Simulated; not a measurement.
Be2C (fluorite or antifluorite type, Fm-3m), the unnamed program at the PBE level (PAW), all energies at zero smearing, with the estimated change up to a 700 eV cutoff added, with one set of potentials and settings (totals compare only within such a set). Cell of 3 atoms (2 Be, 1 C): -437.179 eV.

```csv
element,reference phase,E (eV/atom)
Be,"P6_3/mmc, 2 atoms in the cell",-92.7621
C,"P6_3/mmc, 4 atoms in the cell",-250.9463
```

Formation energy per atom, worked out: (-437.179 − 2×(-92.7621) − 1×(-250.9463))/3 = -0.236 eV/atom (-23 kJ per mol of atoms), at 0 K, without zero-point energy or fitted corrections.

Measured, for comparison: ΔH_f (eV/atom) -0.31 [room temperature; 298 K; sources disagree; as given in Amanda Wang, Ryan Kingsbury, Matthew McDermott et al., Scientific Reports (2021), doi:10.1038/s41598-021-94550-5] against -0.24. The calculation is for a static lattice.

The PBE relaxation kept the symmetry of its start. The references are the lowest solids computed at this level, not always the standard phases.

Potentials: the earlier of the program's two PAW sets.
